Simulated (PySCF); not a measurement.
# C4H4O2 (2(5H)-Furanone): TPSSh/cc-pVDZ

Aim: the vertical ionisation energy of C4H4O2 (2(5H)-Furanone) at TPSSh/cc-pVDZ, from 2 runs. The job is set up through a Python script.

The calculation is run with PySCF 2.14.0.

## Step 1: The molecule

The species is C4H4O2 (10 atoms), meant as a singlet with charge 0. As SMILES, `O=C1C=CCO1`. The coordinates come from a GFN2-xTB relaxation.

Bond lengths: O1–C2 1.197 Å, C2–C3 1.482 Å, C3–C4 1.328 Å, C4–C5 1.494 Å, C2–O6 1.358 Å, C5–O6 1.411 Å, C3–H7 1.072 Å, C4–H8 1.074 Å, C5–H9 1.096 Å, C5–H10 1.096 Å. Some angles: O1–C2–C3 129.2°, O1–C2–O6 123.2°, C3–C2–O6 107.6°, C2–C3–C4 108.1°, C3–C4–C5 108.9°, C4–C5–O6 105.1°, C2–O6–C5 110.3°, C2–C3–H7 122.3°, C4–C3–H7 129.5°, C3–C4–H8 129.1°.

## Step 2: A single-point energy at TPSSh/cc-pVDZ

input.py

```python
# 2(5H)-Furanone
from pyscf import gto, dft

molecule = gto.Mole()
molecule.atom = '''
O       -2.240050      -1.171080       0.430040
C       -1.210290      -0.595090       0.231410
C        0.146340      -1.150060       0.010320
C        0.984040      -0.135380      -0.168910
C        0.219820       1.144630      -0.074260
O       -1.114050       0.758020       0.172630
H        0.341590      -2.203940       0.008790
H        2.041490      -0.154740      -0.354080
H        0.569690       1.781260       0.746620
H        0.261420       1.726380      -1.002560
'''
molecule.basis = 'cc-pvdz'
molecule.max_memory = 1860
molecule.charge = 0
molecule.verbose = 4
molecule.build()

calc0 = dft.RKS(molecule, xc='tpssh')
calc0.grids.level = 3
calc0.conv_tol = 1e-10
calc0.kernel()
if not calc0.converged:
    calc0 = calc0.newton().run(calc0.mo_coeff, calc0.mo_occ)

energy = calc0.e_tot
print('E(%s) = %.9f' % ('TPSSH', energy))
```

On the command line:

```sh
$ OMP_NUM_THREADS=1 python input.py
```

The program printed:

```text
PySCF version 2.14.0

[INPUT] num. atoms = 10
[INPUT] num. electrons = 44
[INPUT] charge = 0
[INPUT] spin (= nelec alpha-beta = 2S) = 0
[INPUT] symmetry False subgroup None
[INPUT] Mole.unit = angstrom
[INPUT] Symbol           X                Y                Z      unit          X                Y                Z       unit  Magmom
[INPUT]  1 O     -2.240050000000  -1.171080000000   0.430040000000 AA   -4.233081005332  -2.213020469956   0.812657822608 Bohr   0.0
[INPUT]  2 C     -1.210290000000  -0.595090000000   0.231410000000 AA   -2.287116631300  -1.124557119467   0.437301522486 Bohr   0.0
[INPUT]  3 C      0.146340000000  -1.150060000000   0.010320000000 AA    0.276542521069  -2.173298426817   0.019501973606 Bohr   0.0
[INPUT]  4 C      0.984040000000  -0.135380000000  -0.168910000000 AA    1.859566095617  -0.255831122744  -0.319193639700 Bohr   0.0
[INPUT]  5 C      0.219820000000   1.144630000000  -0.074260000000 AA    0.415399596702   2.163037213961  -0.140331062010 Bohr   0.0
[INPUT]  6 O     -1.114050000000   0.758020000000   0.172630000000 AA   -2.105249389072   1.432450196943   0.326223420884 Bohr   0.0
[INPUT]  7 H      0.341590000000  -2.203940000000   0.008790000000 AA    0.645511546890  -4.164842994974   0.016610692635 Bohr   0.0
[INPUT]  8 H      2.041490000000  -0.154740000000  -0.354080000000 AA    3.857856986038  -0.292416220515  -0.669114226186 Bohr   0.0
[INPUT]  9 H      0.569690000000   1.781260000000   0.746620000000 AA    1.076558075903   3.366093556643   1.410907319123 Bohr   0.0
[INPUT] 10 H      0.261420000000   1.726380000000  -1.002560000000 AA    0.494012203484   3.262385386927  -1.894563823444 Bohr   0.0

nuclear repulsion = 224.230275780558
number of shells = 42
number of NR pGTOs = 184
number of NR cGTOs = 104
basis = cc-pvdz
ecp = {}

******** <class 'pyscf.dft.rks.RKS'> ********
method = RKS
initial guess = minao
damping factor = 0
level_shift factor = 0
DIIS = <class 'pyscf.scf.diis.CDIIS'>
diis_start_cycle = 1
diis_space = 8
diis_damp = 0
SCF conv_tol = 1e-10
SCF conv_tol_grad = None
SCF max_cycles = 50
direct_scf = True
direct_scf_tol = 1e-13
XC library pyscf.dft.libxc version 7.0.0
    S. Lehtola, C. Steigemann, M. J.T. Oliveira, and M. A.L. Marques.,  SoftwareX 7, 1–5 (2018)
XC functionals = tpssh
radial grids:
    Treutler-Ahlrichs [JCP 102, 346 (1995); DOI:10.1063/1.469408] (M4) radial grids

becke partition: Becke, JCP 88, 2547 (1988); DOI:10.1063/1.454033
pruning grids: <function nwchem_prune>
grids dens level: 3
symmetrized grids: False
atomic radii adjust function: <function treutler_atomic_radii_adjust>
small_rho_cutoff = 0
Set gradient conv threshold to 1e-05
Initial guess from minao.
tot grids = 123872
init E= -306.286680047747
  HOMO = -0.325461134577322  LUMO = -0.11981494099308  gap/eV = 5.59592
cycle= 1 E= -305.133778851007  delta_E= 1.15  |g|= 0.929  |ddm|= 3.27
  HOMO = -0.0645577952970564  LUMO = -0.0325935326008233  gap/eV = 0.86979
cycle= 2 E= -304.443942627025  delta_E= 0.69  |g|=    2  |ddm|= 2.66
  HOMO = -0.25274333947978  LUMO = -0.0371294077447359  gap/eV = 5.86715
cycle= 3 E= -305.267477708411  delta_E= -0.824  |g|= 0.401  |ddm|= 2.17
  HOMO = -0.243702838504603  LUMO = -0.0549775188251962  gap/eV = 5.13548
cycle= 4 E= -305.299625936247  delta_E= -0.0321  |g|= 0.134  |ddm|= 0.413
  HOMO = -0.250608866888905  LUMO = -0.0631497804645118  gap/eV = 5.10102
cycle= 5 E= -305.302522424624  delta_E= -0.0029  |g|= 0.0469  |ddm|= 0.121
  HOMO = -0.247623281525986  LUMO = -0.0571367820925719  gap/eV = 5.18340
cycle= 6 E= -305.303058725178  delta_E= -0.000536  |g|= 0.00758  |ddm|= 0.0459
  HOMO = -0.247507946734864  LUMO = -0.0569466207266047  gap/eV = 5.18544
cycle= 7 E= -305.303071726288  delta_E= -1.3e-05  |g|= 0.00206  |ddm|= 0.00797
  HOMO = -0.24787434398953  LUMO = -0.0570453355374028  gap/eV = 5.19272
cycle= 8 E= -305.303072704359  delta_E= -9.78e-07  |g|= 0.000538  |ddm|= 0.00235
  HOMO = -0.247905294459663  LUMO = -0.0570345741241036  gap/eV = 5.19386
cycle= 9 E= -305.303072745763  delta_E= -4.14e-08  |g|= 0.000339  |ddm|= 0.000681
  HOMO = -0.247883776773875  LUMO = -0.0570347558012845  gap/eV = 5.19327
cycle= 10 E= -305.30307277627  delta_E= -3.05e-08  |g|= 4.52e-05  |ddm|= 0.000333
  HOMO = -0.247887157655555  LUMO = -0.0570353257361695  gap/eV = 5.19334
cycle= 11 E= -305.303072776807  delta_E= -5.38e-10  |g|= 6.42e-06  |ddm|= 4.63e-05
  HOMO = -0.247886302288052  LUMO = -0.057035280216216  gap/eV = 5.19332
cycle= 12 E= -305.303072776815  delta_E= -7.5e-12  |g|= 6.24e-07  |ddm|= 7.54e-06
  HOMO = -0.247886488542379  LUMO = -0.0570353577121927  gap/eV = 5.19332
Extra cycle  E= -305.303072776813  delta_E= 2.27e-12  |g|= 9.01e-07  |ddm|= 1.33e-06
converged SCF energy = -305.303072776813
E(TPSSH) = -305.303072777
```

Run time: 27 s. Hardware: 1 thread of Arm Neoverse V2, shared host; peak memory 0.57 GiB.

## Step 3: The doublet cation at the same level

input.py

```python
from pyscf import gto, dft

system = gto.M(
    atom='''
O   -2.240050  -1.171080   0.430040
C   -1.210290  -0.595090   0.231410
C    0.146340  -1.150060   0.010320
C    0.984040  -0.135380  -0.168910
C    0.219820   1.144630  -0.074260
O   -1.114050   0.758020   0.172630
H    0.341590  -2.203940   0.008790
H    2.041490  -0.154740  -0.354080
H    0.569690   1.781260   0.746620
H    0.261420   1.726380  -1.002560
''',
    verbose=3,
    basis='cc-pvdz',
    spin=1,
    max_memory=1860,
    charge=1,
)

mf = dft.UKS(system, xc='tpssh')
mf.grids.level = 3
mf.conv_tol = 1e-10
mf.kernel()
if not mf.converged:
    mf = mf.newton().run(mf.mo_coeff, mf.mo_occ)

e_tot = mf.e_tot
print('E(%s) = %.9f' % ('TPSSH', e_tot))
```

On the command line:

```sh
$ OMP_NUM_THREADS=1 python input.py
```

The program printed:

```text
converged SCF energy = -304.931943846774  <S^2> = 0.76436074  2S+1 = 2.0143096
E(TPSSH) = -304.931943847
```

It took 90 s on 1 thread of Arm Neoverse V2, shared host; peak memory 0.57 GiB.

## Step 4: Results

Level: TPSSh/cc-pVDZ.

| quantity | value |
| --- | --- |
| singlet C4H4O2: total energy | -305.30307 Eh |
| singlet C4H4O2: dipole moment | 4.60 D |
| singlet C4H4O2: HOMO energy | -6.75 eV |
| singlet C4H4O2: LUMO energy | -1.55 eV |
| singlet C4H4O2: HOMO–LUMO gap | 5.19 eV |
| doublet cation: total energy | -304.93194 Eh |
| doublet cation: HOMO energy (highest over α and β) | -13.81 eV |
| doublet cation: LUMO energy (lowest over α and β) | -12.86 eV |
| doublet cation: ⟨S²⟩ | 0.764 |
| vertical ionisation energy (to the doublet cation) | 10.099 eV |

What this shows: Removing an electron at fixed nuclei costs 10.10 eV (974 kJ/mol). The negative HOMO energy of the first species, 6.75 eV, lies 3.35 eV below that difference. Mulliken charges (singlet C4H4O2) run from -0.25 on O6 to +0.23 on C2. Mulliken charges (doublet cation) run from -0.16 on O6 to +0.30 on C2.
